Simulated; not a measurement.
# BH4 (doublet): correlated methods under varied settings at distance H1–H2 along a hydrogen transfer = 1.034 Å

What do other methods and options give for BH4 (doublet) at this geometry, and how long do they take?

The runs use an electronic-structure code, Gaussian basis; the settings change from run to run.

5 further runs of the same task are left out: 1 for a mislabelled method, 4 that didn't finish.

## (1) The system

The geometry derives from fragments relaxed apart (PBE0/def2-TZVP) and kept rigid, so it is no stationary point. A hydrogen atom is moved between rigid fragments.

5 atoms, charge 0, spin multiplicity 2.

Atoms are counted from 1 here; the program's logs count them from 0.

Bond lengths: H2–B3 1.387 Å, B3–H4 1.191 Å, B3–H5 1.191 Å. Angles: H2–B3–H4 115.3°, H2–B3–H5 115.3°, H4–B3–H5 129.4°.

## (2) MP2 on ROHF/6-31G

in.yaml

```yaml
crystal:
  periodic: [false, false, false]
  atoms:
    - {symbol: H, position_ang: [-2.231547, 0.000000, 0.000000]}
    - {symbol: H, position_ang: [-1.197547, 0.000000, 0.000000]}
    - {symbol: B, position_ang: [0.189453, 0.000000, 0.000000]}
    - {symbol: H, position_ang: [0.698526, 0.000000, 1.077008]}
    - {symbol: H, position_ang: [0.698526, 0.000000, -1.077008]}
basis:
  gaussian: {orbitals: 6-31G}
magnetization: {spin_polarized: false, initial_magnetization: 1}
correlation: {method: mp2, electrons: outside_noble_gas}
```

Run with:

```sh
$ dft run in.yaml --threads 1 --pin off --events-out ev --progress --plain --max-ram 2393MiB
```

Log:

```text
Functional definition: HF
  name "HF"
  cite "Fock, Z. Phys. 61, 126 (1930) doi:10.1007/BF01340294"
  parent pbe
  exchange = exact_x
  correlation = 0
254 factors; integrals over basis functions are off by at most 4.7e-4 eV
mean field evaluation 1: about -729.4458 eV, gradient 9.2e0 eV
mean field evaluation 2: about -729.4418 eV, gradient 9.2e0 eV
mean field evaluation 4: about -730.1275 eV, gradient 1.1e0 eV
mean field evaluation 8: about -730.1672 eV, gradient 2.5e-2 eV
mean field evaluation 16: about -728.4109 eV, gradient 2.1e-4 eV
mean field evaluation 32: about -728.4088 eV, gradient 5.5e-5 eV
mean field -730.16715959 eV, -26.8331481898 hartree, gradient 1.6e-6 eV, S^2 0.750000; 3 other end points of the search recorded, 0 dependent functions left out
1 core orbitals not correlated: weight in the atoms' cores, before any rotation towards them, 1.000 or more for the frozen orbitals, at most 0.000 for the correlated occupied ones
reference -730.16715959 eV, -26.8331481898 hartree; 4, 3 occupied and 12, 13 virtual orbitals, 254 factors
second order -1.67711740 eV of doubles, -0.09484957 eV of singles
Total energy: -731.93912656 eV, -26.8982667749 hartree
```

Wall time 0.09 s (1 thread of Arm Neoverse V2, shared host).

## (3) MRCISD+Q(3,4)/6-31G

in.yaml: that of step 2 with these lines changed.

```diff
@@ -9,4 +9,4 @@
 basis:
-  gaussian: {orbitals: 6-31G}
+  gaussian: {orbitals: 6-31G, fitting: {mean_field: def2-universal-jkfit}}
 magnetization: {spin_polarized: false, initial_magnetization: 1}
-correlation: {method: mp2, electrons: outside_noble_gas}
+correlation: {method: fic_mrcisd_q, electrons: valence, active_space: {window: {electrons: 3, orbitals: 4}, states: [{multiplicity: 2, weights: [0.5, 0.5, 0.5]}]}}
```

The command is unchanged.

Log, shortened:

```text
Functional definition: HF
  name "HF"
  cite "Fock, Z. Phys. 61, 126 (1930) doi:10.1007/BF01340294"
  parent pbe
[...]
147 factors; integrals over basis functions are off by at most 7.7e-2 eV
[...]
mean field -730.16705152 eV, -26.8331442183 hartree, gradient 2.2e-6 eV, S^2 0.750000; 3 other end points of the search recorded, 0 dependent functions left out
reference -730.16705152 eV, -26.8331442183 hartree; 5, 4 occupied and 12, 13 virtual orbitals, 147 factors
state -730.66070154 eV, -26.8512855220 hartree
state -729.18225709 eV, -26.7969536907 hartree
state -723.30360045 eV, -26.5809170436 hartree
contracted CI cycle   1: correlation 0.00000000 eV, 0.0000000000 hartree, residual 9.69e0 eV
contracted CI cycle   2: correlation -1.73983822 eV, -0.0639378754 hartree, residual 1.89e0 eV
contracted CI cycle   3: correlation -1.80778400 eV, -0.0664348366 hartree, residual 5.57e-1 eV
[...]
contracted CI cycle  12: correlation -3.05856307 eV, -0.1124001196 hartree, residual 5.15e-3 eV
contracted CI cycle  13: correlation -3.05856373 eV, -0.1124001437 hartree, residual 2.19e-3 eV
contracted CI cycle  14: correlation -3.05856384 eV, -0.1124001481 hartree, residual 8.68e-4 eV
contracted CI cycle  15: correlation -3.05856386 eV, -0.1124001489 hartree, residual 3.82e-4 eV
contracted CI cycle  16: correlation -3.05856387 eV, -0.1124001490 hartree, residual 1.55e-4 eV
state -723.01429299 eV, -26.5702851905 hartree; corrected -726.64757726 eV, -26.7038059249 hartree
state -730.17451766 eV, -26.8334185940 hartree; corrected -732.60749603 eV, -26.9228288999 hartree
state -728.40643964 eV, -26.7684429251 hartree; corrected -731.22693864 eV, -26.8720943515 hartree
state -723.01429299 eV, -26.5702851905 hartree; corrected -726.64757726 eV, -26.7038059249 hartree
WARN: the results are in doubt because another end's mean lies 0.517 eV lower, and its corrected mean 0.373 eV higher
Total energy: -730.16067064 eV, -26.8329097254 hartree
In doubt: another end's mean lies 0.517 eV lower, and its corrected mean 0.373 eV higher
```

Wall time 0.93 s (1 thread of Arm Neoverse V2, shared host).

From the report: 12 determinants; active occupations (of the averaged states) 1.65, 0.67, 0.67, 0.01. Mind the lines of doubt at the end of the log.

## (4) CASSCF(3,9)/6-31G

in.yaml: that of step 3 with these lines changed.

```diff
@@ -9,4 +9,4 @@
 basis:
-  gaussian: {orbitals: 6-31G, fitting: {mean_field: def2-universal-jkfit}}
+  gaussian: {orbitals: 6-31G}
 magnetization: {spin_polarized: false, initial_magnetization: 1}
-correlation: {method: fic_mrcisd_q, electrons: valence, active_space: {window: {electrons: 3, orbitals: 4}, states: [{multiplicity: 2, weights: [0.5, 0.5, 0.5]}]}}
+correlation: {active_space: {window: {electrons: 3, orbitals: 9}}}
```

Same command.

Log:

```text
Functional definition: HF
  name "HF"
  cite "Fock, Z. Phys. 61, 126 (1930) doi:10.1007/BF01340294"
  parent pbe
  exchange = exact_x
  correlation = 0
254 factors; integrals over basis functions are off by at most 4.7e-4 eV
mean field evaluation 1: about -729.4458 eV, gradient 9.2e0 eV
mean field evaluation 2: about -729.4418 eV, gradient 9.2e0 eV
mean field evaluation 4: about -730.1275 eV, gradient 1.1e0 eV
mean field evaluation 8: about -730.1672 eV, gradient 2.5e-2 eV
mean field evaluation 16: about -728.4109 eV, gradient 2.1e-4 eV
mean field evaluation 32: about -728.4088 eV, gradient 5.5e-5 eV
mean field -730.16715959 eV, -26.8331481898 hartree, gradient 1.6e-6 eV, S^2 0.750000; 3 other end points of the search recorded, 0 dependent functions left out
reference -730.16715959 eV, -26.8331481898 hartree; 5, 4 occupied and 12, 13 virtual orbitals, 254 factors
state -731.03821503 eV, -26.8651588868 hartree
Total energy: -731.03821503 eV, -26.8651588868 hartree
```

Run time: 1.5 s. Hardware: 1 thread of Arm Neoverse V2, shared host.

From the report: 324 determinants; active occupations 1.97, 1.00, 0.03, 0.00, 0.00, 0.00, 0.00, 0.00, 0.00.

## (5) CASCI(5,5)/6-31G

in.yaml: that of step 4 with these lines changed.

```diff
@@ -9,4 +9,5 @@
 basis:
-  gaussian: {orbitals: 6-31G}
+  gaussian: {orbitals: 6-31G, point_charges: [{charge: 0.50, position_ang: [3.815, -0.724, 0.064]}]}
 magnetization: {spin_polarized: false, initial_magnetization: 1}
-correlation: {active_space: {window: {electrons: 3, orbitals: 9}}}
+correlation: {active_space: {window: {electrons: 5, orbitals: 5}, fixed_orbitals: true}}
+output: {forces: true}
```

The command is unchanged.

Log, shortened:

```text
Functional definition: HF
  name "HF"
  cite "Fock, Z. Phys. 61, 126 (1930) doi:10.1007/BF01340294"
  parent pbe
[...]
254 factors; integrals over basis functions are off by at most 4.7e-4 eV
[...]
mean field -730.15815141 eV, -26.8328171452 hartree, gradient 1.8e-6 eV, S^2 0.750000; 1 other end points of the search recorded, 0 dependent functions left out
reference -730.15815141 eV, -26.8328171452 hartree; 5, 4 occupied and 12, 13 virtual orbitals, 254 factors
state -730.24140726 eV, -26.8358767415 hartree
[...]
Total energy: -730.24140726 eV, -26.8358767415 hartree
Atom 0 at    -2.231547     0.000000     0.000000 Å, force    -1.114771    -0.002272    -0.000201 eV/Å
Atom 1 at    -1.197547     0.000000     0.000000 Å, force     2.359922     0.007491     0.002282 eV/Å
Atom 2 at     0.189453     0.000000     0.000000 Å, force    -1.637741     0.047236    -0.010028 eV/Å
Atom 3 at     0.698526     0.000000     1.077008 Å, force     0.208396    -0.034261    -0.228526 eV/Å
Atom 4 at     0.698526     0.000000    -1.077008 Å, force     0.205963    -0.033388     0.236518 eV/Å
Dipole moment:     0.093517     0.006847    -0.001706 e Å
```

It took 0.12 s on 1 thread of Arm Neoverse V2, shared host.

From the report: 100 determinants; active occupations 2.00, 2.00, 1.00, 0.00, 0.00.

## (6) BCCD(T)/6-31G

in.yaml: that of step 5 with these lines changed.

```diff
@@ -9,5 +9,6 @@
 basis:
-  gaussian: {orbitals: 6-31G, point_charges: [{charge: 0.50, position_ang: [3.815, -0.724, 0.064]}]}
+  gaussian: {orbitals: 6-31G}
 magnetization: {spin_polarized: false, initial_magnetization: 1}
-correlation: {active_space: {window: {electrons: 5, orbitals: 5}, fixed_orbitals: true}}
+hamiltonian: {xc: {name: B3LYP}}
+correlation: {method: bccd_t, electrons: valence}
 output: {forces: true}
```

Launched as before.

Log, shortened:

```text
Functional definition: B3LYP
  name "B3LYP"
  cite "Stephens, Devlin, Chabalowski & Frisch, J. Phys. Chem. 98, 11623 (1994) doi:10.1021/j100096a001"
  cite "Becke, Phys. Rev. A 38, 3098 (1988) doi:10.1103/PhysRevA.38.3098"
  cite "Lee, Yang & Parr, Phys. Rev. B 37, 785 (1988) doi:10.1103/PhysRevB.37.785"
  cite "Vosko, Wilk & Nusair, Can. J. Phys. 58, 1200 (1980) doi:10.1139/p80-159"
[...]
254 factors; integrals over basis functions are off by at most 4.7e-4 eV
[...]
mean field -737.21294831 eV, -27.0920761496 hartree, gradient 4.4e-6 eV, S^2 0.750000; 2 other end points of the search recorded, 0 dependent functions left out
1 core orbitals not correlated: weight in the atoms' cores, before any rotation towards them, 1.000 or more for the frozen orbitals, at most 0.000 for the correlated occupied ones
reference -730.05046544 eV, -26.8288597588 hartree; 4, 3 occupied and 12, 13 virtual orbitals, 254 factors
second order -1.72890150 eV of doubles, -0.17729096 eV of singles
cycle   1  -2.29881835 eV  change   -3.9e-1 eV  update   4.7e-2
[...]
cycle  11  -2.45218252 eV  change    1.4e-7 eV  update   6.1e-7
perturbative correction -0.02907129 eV, -0.0010683500 hartree
[...]
Total energy: -732.53171924 eV, -26.9200441542 hartree
Atom 0 at    -2.231547     0.000000     0.000000 Å, force    -0.631982     0.000000    -0.000000 eV/Å
Atom 1 at    -1.197547     0.000000     0.000000 Å, force     0.849815    -0.000000    -0.000000 eV/Å
Atom 2 at     0.189453     0.000000     0.000000 Å, force    -0.910386     0.000000    -0.000000 eV/Å
Atom 3 at     0.698526     0.000000     1.077008 Å, force     0.346277    -0.000000     0.119639 eV/Å
Atom 4 at     0.698526     0.000000    -1.077008 Å, force     0.346277     0.000000    -0.119639 eV/Å
Dipole moment:     0.194017    -0.000000     0.000000 e Å
```

It took 0.99 s on 1 thread of Arm Neoverse V2, shared host.

From the report: correlation -2.4813 eV; largest double amplitude 0.06.

## (7) CCSD on ROHF/aug-cc-pVDZ

in.yaml: that of step 6 with these lines changed.

```diff
@@ -9,6 +9,5 @@
 basis:
-  gaussian: {orbitals: 6-31G}
+  gaussian: {orbitals: aug-cc-pVDZ}
 magnetization: {spin_polarized: false, initial_magnetization: 1}
-hamiltonian: {xc: {name: B3LYP}}
-correlation: {method: bccd_t, electrons: valence}
-output: {forces: true}
+correlation: {method: ccsd, electrons: all}
+scf: {omitted_lower_state_checks: [cluster_reference]}
```

Launched as before.

Log, shortened:

```text
Functional definition: HF
  name "HF"
  cite "Fock, Z. Phys. 61, 126 (1930) doi:10.1007/BF01340294"
  parent pbe
[...]
564 factors; integrals over basis functions are off by at most 9.6e-4 eV
[...]
mean field -730.63005150 eV, -26.8501591539 hartree, gradient 2.3e-6 eV, S^2 0.750000; 0 other end points of the search recorded, 0 dependent functions left out
reference -730.63005150 eV, -26.8501591539 hartree; 5, 4 occupied and 54, 55 virtual orbitals, 564 factors
second order -3.00513710 eV of doubles, -0.10088543 eV of singles
cycle   1  -3.66394085 eV  change   -5.5e-1 eV  update   5.2e-2
[...]
cycle   9  -3.87680446 eV  change    7.4e-6 eV  update   7.0e-6
Total energy: -734.50685596 eV, -26.9926290900 hartree
Checks for a lower state left out: cluster_reference
```

It took 0.9 s on 1 thread of Arm Neoverse V2, shared host.

From the report: correlation -3.8768 eV; T1 0.022; largest double amplitude 0.03.

## (8) MRCISD+Q(1,9)/6-31G

in.yaml: that of step 7 with these lines changed.

```diff
@@ -9,5 +9,5 @@
 basis:
-  gaussian: {orbitals: aug-cc-pVDZ}
+  gaussian: {orbitals: 6-31G}
 magnetization: {spin_polarized: false, initial_magnetization: 1}
-correlation: {method: ccsd, electrons: all}
-scf: {omitted_lower_state_checks: [cluster_reference]}
+correlation: {method: fic_mrcisd_q, electrons: all, active_space: {window: {electrons: 1, orbitals: 9}}}
+scf: {lower_state_search: full}
```

The command is unchanged.

Log, shortened:

```text
Functional definition: HF
  name "HF"
  cite "Fock, Z. Phys. 61, 126 (1930) doi:10.1007/BF01340294"
  parent pbe
[...]
254 factors; integrals over basis functions are off by at most 4.7e-4 eV
[...]
mean field -730.16715959 eV, -26.8331481898 hartree, gradient 1.6e-6 eV, S^2 0.750000; 6 other end points of the search recorded, 0 dependent functions left out
reference -730.16715959 eV, -26.8331481898 hartree; 5, 4 occupied and 12, 13 virtual orbitals, 254 factors
state -730.16715959 eV, -26.8331481898 hartree
contracted CI cycle   1: correlation 0.00000000 eV, 0.0000000000 hartree, residual 1.12e1 eV
contracted CI cycle   2: correlation -2.20305875 eV, -0.0809609156 hartree, residual 2.02e0 eV
contracted CI cycle   3: correlation -2.28186159 eV, -0.0838568667 hartree, residual 5.55e-1 eV
contracted CI cycle   4: correlation -2.28729497 eV, -0.0840565398 hartree, residual 1.39e-1 eV
contracted CI cycle   5: correlation -2.28769694 eV, -0.0840713119 hartree, residual 5.13e-2 eV
contracted CI cycle   6: correlation -2.28775953 eV, -0.0840736120 hartree, residual 1.87e-2 eV
contracted CI cycle   7: correlation -2.28776562 eV, -0.0840738358 hartree, residual 5.31e-3 eV
contracted CI cycle   8: correlation -2.28776605 eV, -0.0840738518 hartree, residual 1.67e-3 eV
contracted CI cycle   9: correlation -2.28776610 eV, -0.0840738536 hartree, residual 5.44e-4 eV
state -730.16715959 eV, -26.8331481898 hartree; corrected -732.57502394 eV, -26.9216355726 hartree
WARN: 8 active orbitals are nearly empty or full. The corrections depend on them more than the energy does, and are more stable in an active space without them
Total energy: -732.57502394 eV, -26.9216355726 hartree
```

Wall time 1.4 s (1 thread of Arm Neoverse V2, shared host); peak memory 0.3 GiB.

From the report: 5 determinants; active occupations 1.00, 0.00, 0.00, 0.00, 0.00, 0.00, 0.00, 0.00, 0.00. 

## (9) CCSDT(Q)/B on UHF/6-31G

in.yaml

```yaml
crystal:
  periodic: [false, false, false]
  atoms:
    - {symbol: H, position_ang: [-2.231547, 0.000000, 0.000000]}
    - {symbol: H, position_ang: [-1.197547, 0.000000, 0.000000]}
    - {symbol: B, position_ang: [0.189453, 0.000000, 0.000000]}
    - {symbol: H, position_ang: [0.698526, 0.000000, 1.077008]}
    - {symbol: H, position_ang: [0.698526, 0.000000, -1.077008]}
basis:
  gaussian: {orbitals: 6-31G, point_charges: [{charge: 0.50, position_ang: [4.374, 0.754, 0.539]}]}
magnetization: {spin_polarized: true, initial_magnetization: 1}
correlation: {method: ccsdt_q_b, electrons: all}
accuracy: high
output: {forces: true}
```

Same command.

Log, shortened:

```text
Functional definition: HF
  name "HF"
  cite "Fock, Z. Phys. 61, 126 (1930) doi:10.1007/BF01340294"
  parent pbe
[...]
407 factors; integrals over basis functions are off by at most 3.3e-9 eV
[...]
mean field -730.34743657 eV, -26.8397732468 hartree, gradient 2.6e-8 eV, S^2 0.776212; 2 other end points of the search recorded, 0 dependent functions left out
determinant -730.34743657 eV, -26.8397732468 hartree, with singles and doubles -732.53883753 eV, -26.9203057467 hartree
determinant -728.64756968 eV, -26.7773042906 hartree, with singles and doubles -731.28012075 eV, -26.8740487581 hartree
reference -730.34743657 eV, -26.8397732468 hartree; 5, 4 occupied and 12, 13 virtual orbitals, 407 factors
second order -1.62342832 eV of doubles, -0.00000000 eV of singles
cycle   1  -1.99671740 eV  change   -3.7e-1 eV  update   4.8e-2
[...]
cycle  25  -2.23079714 eV  change   5.7e-10 eV  update  4.6e-10
perturbative correction -0.00069432 eV, -0.0000255158 hartree
[...]
Total energy: -732.57892803 eV, -26.9217790453 hartree
Atom 0 at    -2.231547     0.000000     0.000000 Å, force    -0.609284     0.001540    -0.000753 eV/Å
Atom 1 at    -1.197547     0.000000     0.000000 Å, force     0.860969    -0.003371     0.007567 eV/Å
Atom 2 at     0.189453     0.000000     0.000000 Å, force    -1.034059    -0.031364    -0.034833 eV/Å
Atom 3 at     0.698526     0.000000     1.077008 Å, force     0.400693     0.021658     0.162074 eV/Å
Atom 4 at     0.698526     0.000000    -1.077008 Å, force     0.390455     0.018193    -0.134247 eV/Å
Dipole moment:     0.104918    -0.004653    -0.009302 e Å
```

It took 11 s on 1 thread of Arm Neoverse V2, shared host.

From the report: ⟨S²⟩ of the determinant 0.776 (pure doublet: 0.75); correlation -2.2315 eV; T1 0.010; largest double amplitude 0.06.

## (10) The runs in one table

Where basis and cores are those of an earlier FCI/6-31G run (-732.5584 eV), and the state is the same kind, the miss against it is given. † marks a result that the program doubts.

```tsv
level	correlated	functions	energy (eV)	from FCI (meV)	time
MP2 on ROHF/6-31G	outside noble gas	17	-731.9391	619.3	0.09 s
MRCISD+Q(3,4)/6-31G (mean of several states) †	valence	17	-730.1607		0.93 s
CASSCF(3,9)/6-31G		17	-731.0382	1520.2	1.5 s
CASCI(5,5)/6-31G (beside a point charge)		17	-730.2414		0.12 s
BCCD(T)/6-31G (on B3LYP orbitals)	valence	17	-732.5317	26.7	0.99 s
CCSD on ROHF/aug-cc-pVDZ	all	59	-734.5069		0.9 s
MRCISD+Q(1,9)/6-31G †	all	17	-732.5750		1.4 s
CCSDT(Q)/B on UHF/6-31G (beside a point charge)	all	17	-732.5789		11 s
```

## (11) Results

| quantity | value |
| --- | --- |
| runs | 8 |
| quickest | MP2 on ROHF/6-31G, 0.09 s |
| slowest | CCSDT(Q)/B on UHF/6-31G (beside a point charge), 11 s |

**Reading.** Total energies in different bases, with other cores or another treatment of relativity can't be set against each other. CCSDT(Q)/B on UHF/6-31G (beside a point charge) took 117 times as long as MP2 on ROHF/6-31G; the jobs differ in more than the method. Among the correlated runs with a miss given, it spans +27 to +619 meV. Hartree-Fock, CASSCF and CASCI lack dynamic correlation by design. Cores frozen from Kohn-Sham orbitals shift the total energy.
